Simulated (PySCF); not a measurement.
# C₃H₃F₃: NMR shifts and spin-spin couplings in gas and solvents, part 1 of 2

Aim: compute the NMR shifts and spin-spin couplings of C₃H₃F₃ (`C=CC(F)(F)F`), and see what a dielectric continuum does where one was used.

Computed with PySCF 2.14.0, with density-fitted response routines of our own, on a single molecule, in the gas phase or a continuum. Atoms count from 0, in the outputs and in this text.

**Experimental background.**

Pretsch, Buehlmann, Badertscher, Structure Determination of Organic Compounds, 4th ed. (2009) reports, for a solution: 1H shift of H8 against TMS 5.9 ppm; 1H shift of H6 against TMS 5.56 ppm; 1H shift of H7 against TMS 5.85 ppm.

G. Saielli, R. Bini, A. Bagno, Computational 19F NMR. 2. Organic compounds, RSC Adv. 2014, ESI (exp. from Berger-Braun-Kalinowski 1994 and Everett 1995) reports: 19F shift of F3, F4, F5 against CFCl3 (phase not stated) -66.9 ppm.

The runs below are set against these values where they give the same quantity.

**1. The molecule as given**

9 atoms, charge 0, multiplicity 1; geometry from: GFN2-xTB. The atoms were then displaced at random by about 0.01 Å, so the start is not that level's minimum.

Bonds of the start (Å): C0–C1 1.32, C1–C2 1.51, C2–F3 1.34, C2–F4 1.34, C2–F5 1.34, C0–H6 1.06, C0–H7 1.11, C1–H8 1.07.

**2. Optimising the geometry at PBE0-D3(BJ)/def2-TZVP**

Job settings and geometry (Å):

```
{"job": {"xc": "PBE0", "basis": "def2-TZVP", "d3": "d3bj", "grid": 2, "shake": 0.01, "kind": "geom"}, "charge": 0, "multiplicity": 1}
C      1.366760     0.277370    -0.311250
C      0.337780    -0.497120    -0.001210
C     -1.075590     0.000550     0.199350
F     -1.153610     1.327060     0.039510
F     -1.924210    -0.584560    -0.653270
F     -1.508790    -0.271410     1.442930
H      2.349630    -0.085100    -0.458040
H      1.225320     1.369710    -0.446400
H      0.440510    -1.553670     0.154640
```

Command:

```console
OMP_NUM_THREADS=1 python probes_run.py task.json out
```

This one command runs all jobs of the session in turn.

Standard output:

```text
step   0  E = -415.39712698  max force = 0.026201
step   1  E = -415.39582832  max force = 0.010052
step   2  E = -415.39775853  max force = 0.006040
step   3  E = -415.39825574  max force = 0.008163
step   4  E = -415.39851973  max force = 0.004063
step   5  E = -415.39865962  max force = 0.001597
step   6  E = -415.39873318  max force = 0.000437
step   7  E = -415.39875779  max force = 0.000340
step   8  E = -415.39881687  max force = 0.001317
step   9  E = -415.39883362  max force = 0.001028
step  10  E = -415.39883708  max force = 0.000545
step  11  E = -415.39883754  max force = 0.000101
optimisation converged
```

Wall time 2.7 min (1 thread of Arm Neoverse V1, shared host); peak memory 0.89 GiB.

Relaxation path: (the energy doesn't fall at every step)

| step | energy from step 0 (eV) | largest force component (eV/Å) |
| --- | --- | --- |
| 0 | 0.0000 | 1.3473 |
| 1 | 0.0353 | 0.5169 |
| 2 | -0.0172 | 0.3106 |
| 3 | -0.0307 | 0.4198 |
| 4 | -0.0379 | 0.2089 |
| 5 | -0.0417 | 0.0821 |
| 6 | -0.0437 | 0.0225 |
| 7 | -0.0444 | 0.0175 |
| 8 | -0.0460 | 0.0677 |
| 9 | -0.0464 | 0.0529 |
| 10 | -0.0465 | 0.0280 |
| 11 | -0.0465 | 0.0052 |

Distances of close pairs at the start and the end, largest changes first:

| bond | before (Å) | after (Å) | change (Å) |
| --- | --- | --- | --- |
| C0–H7 | 1.110 | 1.083 | -0.027 |
| C0–H6 | 1.058 | 1.083 | +0.025 |
| C1–C2 | 1.512 | 1.492 | -0.020 |
| C1–H8 | 1.073 | 1.084 | +0.011 |
| C2–F4 | 1.338 | 1.342 | +0.004 |
| C0–C1 | 1.325 | 1.320 | -0.004 |
| C2–F3 | 1.338 | 1.335 | -0.003 |
| C2–F5 | 1.345 | 1.342 | -0.002 |

The end geometry stands in the next job.

| at the end point | value |
| --- | --- |
| point group (found at 0.08 Å tolerance) | Cs |
| rotational constants (GHz, main isotopes) | 5.463, 2.961, 2.888 |
| dipole moment (D) | 2.38 |

**3. Shielding tensors: PBE0/pcSseg-2**

Job settings and geometry (Å):

```
{"job": {"kind": "nmr", "xc": "PBE0", "basis": "pcSseg-2"}, "charge": 0, "multiplicity": 1}
C      0.863199     0.646689     0.906166
C      0.516653    -0.288979     0.041367
C     -0.804239    -0.313743    -0.651440
F     -1.592801     0.708844    -0.311216
F     -0.649577    -0.274726    -1.984079
F     -1.471633    -1.444796    -0.373169
H      1.832706     0.627106     1.387881
H      0.192013     1.458298     1.159256
H      1.172082    -1.110259    -0.226116
```

With the program's defaults for keys left out, this is: GIAO PBE0/pcSseg-2 NMR shielding, non-relativistic, gas phase.

Standard output:

```text
coarse grid: 8376 points
cycle   1  E = -415.2634979118  dE =  9.078e-01  |g| = 8.935e-01  |ddm| = 2.034e+00
cycle   2  E = -415.1327680658  dE =  1.307e-01  |g| = 1.318e+00  |ddm| = 8.591e-01
cycle   3  E = -415.3909141332  dE = -2.581e-01  |g| = 8.589e-02  |ddm| = 5.204e-01
cycle   4  E = -415.3920296555  dE = -1.116e-03  |g| = 5.197e-02  |ddm| = 9.077e-02
cycle   5  E = -415.3926499698  dE = -6.203e-04  |g| = 1.328e-02  |ddm| = 3.792e-02
cycle   6  E = -415.3926903026  dE = -4.033e-05  |g| = 2.230e-03  |ddm| = 8.554e-03
cycle   7  E = -415.3926913415  dE = -1.039e-06  |g| = 5.167e-04  |ddm| = 1.485e-03
final grid: 84552 points
cycle   8  E = -415.3913573819  dE = -9.367e-05  |g| = 5.907e-03  |ddm| = 3.409e-02
cycle   9  E = -415.3913542849  dE =  3.097e-06  |g| = 7.561e-03  |ddm| = 7.447e-03
cycle  10  E = -415.3913647024  dE = -1.042e-05  |g| = 8.084e-04  |ddm| = 3.849e-03
cycle  11  E = -415.3913647915  dE = -8.909e-08  |g| = 3.145e-04  |ddm| = 5.733e-04
cycle  12  E = -415.3913648089  dE = -1.740e-08  |g| = 9.755e-05  |ddm| = 1.906e-04
cycle  13  E = -415.3913648110  dE = -2.053e-09  |g| = 2.998e-05  |ddm| = 7.884e-05
cycle  14  E = -415.3913648112  dE = -1.969e-10  |g| = 7.779e-06  |ddm| = 2.167e-05
converged SCF energy = -415.3913648112

GIAO shielding tensors (ppm)
atom      isotropic    diamagn.    paramagn.     s11        s22        s33       span
  0 C       52.607     253.052    -200.445    -70.126     52.820    175.127    245.254
  1 C       45.862     257.622    -211.760    -73.524     66.162    144.947    218.472
  2 C       51.179     239.157    -187.978     45.242     50.716     57.580     12.338
  3 F      270.351     470.726    -200.375    181.744    289.882    339.428    157.684
  4 F      247.183     468.222    -221.039    161.573    245.632    334.345    172.771
  5 F      246.909     468.298    -221.390    161.141    245.266    334.319    173.178
  6 H       25.598      29.905      -4.306     23.122     25.018     28.656      5.534
  7 H       25.237      31.315      -6.078     21.666     24.274     29.771      8.105
  8 H       25.231      31.251      -6.020     23.798     24.050     27.846      4.048
```

It took 24 s on 1 thread of Arm Neoverse V1, shared host; peak memory 1.1 GiB.

Shifts follow as δ = σ(reference) − σ, with reference shieldings (ppm) from runs at the same level and on the same kind of geometry: 1H TMS 31.52, 13C TMS 186.0, 19F CFCl3 174.3. The references are single molecules in the gas phase, so shifts against H2O, NH3, PH3, H3PO4 or CFCl3 are not on the usual liquid scales and can be off by tens of ppm. Atoms listed in one row are averaged.

| atoms | environment | σ (ppm) | δ (ppm) | measured |
| --- | --- | --- | --- | --- |
| C1 | alkene CH | 45.9 | 140.2 | – |
| C2 | CF3 carbon | 51.2 | 134.9 | – |
| C0 | terminal =CH2 carbon | 52.6 | 133.4 | – |
| H8 | hydrogen on an alkene CH | 25.23 | 6.29 | 5.90 [a] |
| H7 | hydrogen on a terminal =CH2 carbon | 25.24 | 6.29 | 5.85 [a] |
| H6 | hydrogen on a terminal =CH2 carbon | 25.60 | 5.92 | 5.56 [a] |
| F3, F4, F5 | fluorine of a CF3 group | 254.8 | -80.5 | -66.9 [b] |

Measured data from: [a] solution, not stated per compound (mostly CDCl3 or CCl4); Pretsch, Buehlmann, Badertscher, Structure Determination of Organic Compounds, 4th ed. (2009), against TMS; [b] G. Saielli, R. Bini, A. Bagno, Computational 19F NMR. 2. Organic compounds, RSC Adv. 2014, ESI (exp. from Berger-Braun-Kalinowski 1994 and Everett 1995), against CFCl3.

Charges from the same density, by scheme (e):

| atoms | Mulliken | IAO | Hirshfeld | ESP fit |
| --- | --- | --- | --- | --- |
| C0 | -0.06 | -0.28 | -0.07 | -0.33 |
| C1 | -0.16 | -0.20 | -0.07 | -0.25 |
| C2 | 0.74 | 0.82 | 0.25 | 0.61 |
| F3, F4, F5 | -0.25 | -0.29 | -0.10 | -0.20 |

Mayer bond orders: C0–C1 1.91, C1–C2 1.02, C2–F3 1.02, C2–F4 1.01, C2–F5 1.01.

**4. Shielding tensors: KT3/pcSseg-2**

The job, as its differences from that of step 3:

```diff
@@ -1,2 +1,2 @@
-{"job": {"kind": "nmr", "xc": "PBE0", "basis": "pcSseg-2"}, "charge": 0, "multiplicity": 1}
+{"job": {"kind": "nmr", "xc": "KT3", "basis": "pcSseg-2", "pop": false}, "charge": 0, "multiplicity": 1}
 C      0.863199     0.646689     0.906166
```

Method: GIAO KT3/pcSseg-2 NMR shielding, non-relativistic, gas phase.

Standard output:

```text
coarse grid: 8376 points
cycle   1  E = -421.0041344145  dE =  8.688e-01  |g| = 1.119e+00  |ddm| = 2.071e+00
cycle   2  E = -420.5729908773  dE =  4.311e-01  |g| = 2.021e+00  |ddm| = 1.425e+00
cycle   3  E = -421.1895098535  dE = -6.165e-01  |g| = 1.722e-01  |ddm| = 9.672e-01
cycle   4  E = -421.1940510491  dE = -4.541e-03  |g| = 1.088e-01  |ddm| = 2.086e-01
cycle   5  E = -421.1967688746  dE = -2.718e-03  |g| = 4.379e-02  |ddm| = 9.085e-02
cycle   6  E = -421.1972753233  dE = -5.064e-04  |g| = 5.323e-03  |ddm| = 2.822e-02
cycle   7  E = -421.1972801852  dE = -4.862e-06  |g| = 2.620e-03  |ddm| = 4.887e-03
final grid: 84552 points
cycle   8  E = -421.1959693974  dE = -3.878e-04  |g| = 2.976e-02  |ddm| = 1.421e-01
cycle   9  E = -421.1957319203  dE =  2.375e-04  |g| = 4.978e-02  |ddm| = 3.346e-02
cycle  10  E = -421.1960851614  dE = -3.532e-04  |g| = 2.822e-03  |ddm| = 2.173e-02
cycle  11  E = -421.1960863655  dE = -1.204e-06  |g| = 1.506e-03  |ddm| = 2.974e-03
cycle  12  E = -421.1960868776  dE = -5.121e-07  |g| = 6.164e-04  |ddm| = 1.285e-03
cycle  13  E = -421.1960869777  dE = -1.001e-07  |g| = 4.689e-05  |ddm| = 4.106e-04
cycle  14  E = -421.1960869780  dE = -2.681e-10  |g| = 2.832e-05  |ddm| = 4.097e-05
converged SCF energy = -421.1960869780

GIAO shielding tensors (ppm)
atom      isotropic    diamagn.    paramagn.     s11        s22        s33       span
  0 C       62.448     253.593    -191.145    -45.463     62.137    170.670    216.133
  1 C       53.976     258.634    -204.658    -51.980     72.128    141.780    193.760
  2 C       50.064     240.377    -190.312     42.317     50.835     57.041     14.724
  3 F      260.880     473.082    -212.202    173.078    275.490    334.072    160.994
  4 F      236.481     470.074    -233.593    152.859    230.691    325.894    173.036
  5 F      236.196     470.170    -233.974    152.410    230.326    325.853    173.443
  6 H       26.032      29.798      -3.766     23.837     25.378     28.881      5.043
  7 H       25.649      31.951      -6.301     22.567     24.635     29.746      7.179
  8 H       25.515      31.291      -5.776     24.372     24.409     27.764      3.393
```

Wall time 32 s (1 thread of Arm Neoverse V1, shared host); peak memory 0.86 GiB.

In short: δ C2 133.2, C1 129.3, C0 120.8, F3 -99.0, H8 6.11, H7 5.98 ppm (means over like atoms).

**5. NMR shieldings: wB97X-D/pcSseg-2**

The job, as its differences from that of step 4:

```diff
@@ -1,2 +1,2 @@
-{"job": {"kind": "nmr", "xc": "KT3", "basis": "pcSseg-2", "pop": false}, "charge": 0, "multiplicity": 1}
+{"job": {"kind": "nmr", "xc": "wB97X-D", "basis": "pcSseg-2", "pop": false}, "charge": 0, "multiplicity": 1}
 C      0.863199     0.646689     0.906166
```

Level: GIAO wB97X-D/pcSseg-2 NMR shielding, non-relativistic, gas phase.

Standard output:

```text
coarse grid: 8376 points
cycle   1  E = -415.5331043888  dE =  1.012e+00  |g| = 9.705e-01  |ddm| = 2.021e+00
cycle   2  E = -415.5045870902  dE =  2.852e-02  |g| = 1.148e+00  |ddm| = 8.177e-01
cycle   3  E = -415.6900088363  dE = -1.854e-01  |g| = 5.574e-02  |ddm| = 4.176e-01
cycle   4  E = -415.6905118647  dE = -5.030e-04  |g| = 2.769e-02  |ddm| = 5.016e-02
cycle   5  E = -415.6906761035  dE = -1.642e-04  |g| = 6.521e-03  |ddm| = 2.356e-02
cycle   6  E = -415.6906856763  dE = -9.573e-06  |g| = 2.107e-03  |ddm| = 5.499e-03
final grid: 84552 points
cycle   7  E = -415.6914575209  dE = -2.188e-04  |g| = 1.079e-02  |ddm| = 4.456e-02
cycle   8  E = -415.6914572814  dE =  2.395e-07  |g| = 1.115e-02  |ddm| = 8.516e-03
cycle   9  E = -415.6914733292  dE = -1.605e-05  |g| = 8.180e-04  |ddm| = 4.105e-03
cycle  10  E = -415.6914734388  dE = -1.096e-07  |g| = 4.009e-04  |ddm| = 6.668e-04
cycle  11  E = -415.6914734716  dE = -3.278e-08  |g| = 6.851e-05  |ddm| = 2.931e-04
cycle  12  E = -415.6914734727  dE = -1.077e-09  |g| = 2.463e-05  |ddm| = 6.596e-05
cycle  13  E = -415.6914734729  dE = -2.029e-10  |g| = 6.953e-06  |ddm| = 3.457e-05
converged SCF energy = -415.6914734729

GIAO shielding tensors (ppm)
atom      isotropic    diamagn.    paramagn.     s11        s22        s33       span
  0 C       51.578     253.321    -201.743    -73.842     53.300    175.276    249.118
  1 C       44.845     257.566    -212.720    -76.989     66.780    144.744    221.733
  2 C       51.158     239.163    -188.005     45.364     50.480     57.630     12.266
  3 F      273.303     470.344    -197.040    185.159    292.455    342.296    157.137
  4 F      250.843     468.049    -217.206    165.310    249.343    337.876    172.566
  5 F      250.567     468.119    -217.553    164.875    248.969    337.857    172.982
  6 H       25.682      29.913      -4.230     23.156     25.123     28.768      5.612
  7 H       25.320      31.194      -5.874     21.703     24.365     29.893      8.190
  8 H       25.351      31.149      -5.799     23.895     24.171     27.986      4.090
```

Wall time 28 s (1 thread of Arm Neoverse V1, shared host); peak memory 1.1 GiB.

This run: δ C1 141.4, C2 135.1, C0 134.7, F3 -73.3, H7 6.31, H8 6.28 ppm (means over like atoms).

**6. Shielding tensors: B97-2/pcSseg-2**

The job, as its differences from that of step 5:

```diff
@@ -1,2 +1,2 @@
-{"job": {"kind": "nmr", "xc": "wB97X-D", "basis": "pcSseg-2", "pop": false}, "charge": 0, "multiplicity": 1}
+{"job": {"kind": "nmr", "xc": "B97-2", "basis": "pcSseg-2", "pop": false}, "charge": 0, "multiplicity": 1}
 C      0.863199     0.646689     0.906166
```

Method: GIAO B97-2/pcSseg-2 NMR shielding, non-relativistic, gas phase.

Standard output:

```text
coarse grid: 8376 points
cycle   1  E = -415.5472463487  dE =  8.947e-01  |g| = 9.429e-01  |ddm| = 2.038e+00
cycle   2  E = -415.3863498950  dE =  1.609e-01  |g| = 1.423e+00  |ddm| = 9.073e-01
cycle   3  E = -415.6859369632  dE = -2.996e-01  |g| = 9.416e-02  |ddm| = 5.607e-01
cycle   4  E = -415.6873559016  dE = -1.419e-03  |g| = 5.609e-02  |ddm| = 1.023e-01
cycle   5  E = -415.6880882361  dE = -7.323e-04  |g| = 1.513e-02  |ddm| = 4.104e-02
cycle   6  E = -415.6881429214  dE = -5.469e-05  |g| = 2.226e-03  |ddm| = 9.628e-03
cycle   7  E = -415.6881439101  dE = -9.886e-07  |g| = 6.737e-04  |ddm| = 1.570e-03
final grid: 84552 points
cycle   8  E = -415.6804928725  dE = -1.007e-04  |g| = 8.880e-03  |ddm| = 4.528e-02
cycle   9  E = -415.6804855666  dE =  7.306e-06  |g| = 1.138e-02  |ddm| = 7.962e-03
cycle  10  E = -415.6805025672  dE = -1.700e-05  |g| = 9.196e-04  |ddm| = 4.370e-03
cycle  11  E = -415.6805027157  dE = -1.485e-07  |g| = 3.270e-04  |ddm| = 7.981e-04
cycle  12  E = -415.6805027348  dE = -1.913e-08  |g| = 1.593e-04  |ddm| = 2.979e-04
cycle  13  E = -415.6805027411  dE = -6.321e-09  |g| = 1.389e-05  |ddm| = 9.704e-05
cycle  14  E = -415.6805027412  dE = -3.752e-11  |g| = 4.187e-06  |ddm| = 1.004e-05
converged SCF energy = -415.6805027412

GIAO shielding tensors (ppm)
atom      isotropic    diamagn.    paramagn.     s11        s22        s33       span
  0 C       55.167     253.537    -198.370    -64.230     55.866    173.866    238.096
  1 C       48.299     257.840    -209.541    -68.052     68.464    144.485    212.537
  2 C       51.774     239.470    -187.695     45.991     51.323     58.009     12.017
  3 F      272.321     471.323    -199.002    184.752    290.283    341.929    157.177
  4 F      249.624     468.769    -219.144    165.046    247.310    336.516    171.470
  5 F      249.355     468.848    -219.493    164.624    246.952    336.490    171.866
  6 H       25.788      29.970      -4.182     23.368     25.197     28.799      5.432
  7 H       25.418      31.477      -6.058     21.944     24.434     29.877      7.933
  8 H       25.406      31.433      -6.026     24.037     24.227     27.956      3.920
```

Wall time 22 s (1 thread of Arm Neoverse V1, shared host); peak memory 1.1 GiB.

Key values: δ C1 137.1, C2 133.6, C0 130.2, F3 -81.1, H8 6.23, H7 6.22 ppm (means over like atoms).

**7. Nuclear shieldings: WP04/pcSseg-2 in chloroform**

The job, as its differences from that of step 6:

```diff
@@ -1,2 +1,2 @@
-{"job": {"kind": "nmr", "xc": "B97-2", "basis": "pcSseg-2", "pop": false}, "charge": 0, "multiplicity": 1}
+{"job": {"kind": "nmr", "xc": "WP04", "basis": "pcSseg-2", "pop": false, "solvent": "chloroform"}, "charge": 0, "multiplicity": 1}
 C      0.863199     0.646689     0.906166
```

With the program's defaults for keys left out, this is: GIAO WP04/pcSseg-2 NMR shielding, non-relativistic, IEF-PCM chloroform.

Standard output:

```text
coarse grid: 8376 points
cycle   1  E = -423.4281000803  dE =  8.939e-01  |g| = 1.342e+00  |ddm| = 2.016e+00
cycle   2  E = -423.0247066615  dE =  4.034e-01  |g| = 2.141e+00  |ddm| = 1.311e+00
cycle   3  E = -423.6815411172  dE = -6.568e-01  |g| = 1.647e-01  |ddm| = 8.511e-01
cycle   4  E = -423.6861719363  dE = -4.631e-03  |g| = 8.702e-02  |ddm| = 1.701e-01
cycle   5  E = -423.6877986482  dE = -1.627e-03  |g| = 3.293e-02  |ddm| = 6.748e-02
cycle   6  E = -423.6880586817  dE = -2.600e-04  |g| = 4.485e-03  |ddm| = 2.041e-02
cycle   7  E = -423.6880628537  dE = -4.172e-06  |g| = 1.535e-03  |ddm| = 3.329e-03
final grid: 84552 points
cycle   8  E = -423.6843552761  dE = -1.447e-04  |g| = 8.659e-03  |ddm| = 4.622e-02
cycle   9  E = -423.6843433057  dE =  1.197e-05  |g| = 1.230e-02  |ddm| = 1.041e-02
cycle  10  E = -423.6843691189  dE = -2.581e-05  |g| = 1.087e-03  |ddm| = 5.725e-03
cycle  11  E = -423.6843692824  dE = -1.635e-07  |g| = 4.382e-04  |ddm| = 8.330e-04
cycle  12  E = -423.6843693196  dE = -3.730e-08  |g| = 9.103e-05  |ddm| = 2.643e-04
cycle  13  E = -423.6843693207  dE = -1.100e-09  |g| = 4.165e-05  |ddm| = 6.624e-05
cycle  14  E = -423.6843693211  dE = -3.266e-10  |g| = 1.010e-05  |ddm| = 2.659e-05
converged SCF energy = -423.6843693211

GIAO shielding tensors (ppm)
atom      isotropic    diamagn.    paramagn.     s11        s22        s33       span
  0 C       39.229     253.545    -214.316    -83.586     37.242    164.031    247.617
  1 C       38.340     256.382    -218.042    -77.746     60.357    132.408    210.154
  2 C       33.469     240.322    -206.853     31.431     31.727     37.249      5.817
  3 F      269.444     473.965    -204.521    177.275    281.066    349.990    172.715
  4 F      249.176     472.116    -222.940    159.773    241.772    345.982    186.209
  5 F      248.923     472.200    -223.277    159.386    241.412    345.972    186.587
  6 H       25.900      29.760      -3.860     23.618     25.313     28.769      5.151
  7 H       25.682      31.395      -5.713     22.145     24.680     30.220      8.075
  8 H       25.725      30.878      -5.153     24.290     24.658     28.227      3.937
```

Run time: 22 s. Hardware: 1 thread of Arm Neoverse V1, shared host; peak memory 1.2 GiB.

Key values: δ C2 141.6, C1 136.8, C0 135.9, F3 -76.9, H7 6.19, H8 6.14 ppm (means over like atoms).

**8. Nuclear shieldings: wB97X-D/pcSseg-2 in chloroform**

The job, as its differences from that of step 7:

```diff
@@ -1,2 +1,2 @@
-{"job": {"kind": "nmr", "xc": "WP04", "basis": "pcSseg-2", "pop": false, "solvent": "chloroform"}, "charge": 0, "multiplicity": 1}
+{"job": {"kind": "nmr", "xc": "wB97X-D", "basis": "pcSseg-2", "pop": false, "solvent": "chloroform"}, "charge": 0, "multiplicity": 1}
 C      0.863199     0.646689     0.906166
```

Method: GIAO wB97X-D/pcSseg-2 NMR shielding, non-relativistic, IEF-PCM chloroform.

Standard output:

```text
coarse grid: 8376 points
cycle   1  E = -415.5384901612  dE =  1.007e+00  |g| = 9.642e-01  |ddm| = 2.020e+00
cycle   2  E = -415.5153664690  dE =  2.312e-02  |g| = 1.125e+00  |ddm| = 7.894e-01
cycle   3  E = -415.6934573994  dE = -1.781e-01  |g| = 5.284e-02  |ddm| = 3.995e-01
cycle   4  E = -415.6939274554  dE = -4.701e-04  |g| = 2.536e-02  |ddm| = 4.638e-02
cycle   5  E = -415.6940625869  dE = -1.351e-04  |g| = 5.009e-03  |ddm| = 2.224e-02
cycle   6  E = -415.6940687651  dE = -6.178e-06  |g| = 1.888e-03  |ddm| = 5.082e-03
final grid: 84552 points
cycle   7  E = -415.6947669040  dE = -2.184e-04  |g| = 1.103e-02  |ddm| = 4.441e-02
cycle   8  E = -415.6947672697  dE = -3.656e-07  |g| = 1.130e-02  |ddm| = 8.771e-03
cycle   9  E = -415.6947837146  dE = -1.644e-05  |g| = 7.972e-04  |ddm| = 4.007e-03
cycle  10  E = -415.6947838249  dE = -1.103e-07  |g| = 3.877e-04  |ddm| = 6.337e-04
cycle  11  E = -415.6947838565  dE = -3.162e-08  |g| = 5.439e-05  |ddm| = 2.768e-04
cycle  12  E = -415.6947838574  dE = -8.587e-10  |g| = 2.711e-05  |ddm| = 7.058e-05
converged SCF energy = -415.6947838574

GIAO shielding tensors (ppm)
atom      isotropic    diamagn.    paramagn.     s11        s22        s33       span
  0 C       49.141     253.426    -204.286    -77.266     48.126    176.562    253.829
  1 C       46.217     258.156    -211.939    -74.733     68.447    144.938    219.671
  2 C       50.620     239.387    -188.767     46.685     48.820     56.353      9.668
  3 F      274.314     470.425    -196.111    185.775    294.047    343.120    157.345
  4 F      253.035     468.410    -215.375    167.608    251.400    340.099    172.491
  5 F      252.773     468.483    -215.710    167.197    251.037    340.085    172.888
  6 H       25.385      29.596      -4.211     22.893     24.814     28.448      5.555
  7 H       25.149      30.979      -5.829     21.436     24.238     29.775      8.339
  8 H       25.169      30.802      -5.632     23.831     23.965     27.712      3.882
```

Run time: 29 s. Hardware: 1 thread of Arm Neoverse V1, shared host; peak memory 1.2 GiB.

Key values: δ C1 140.9, C0 138.0, C2 136.5, F3 -72.9, H7 6.46, H8 6.44 ppm (means over like atoms).

(Continued in part 2 of 2.)
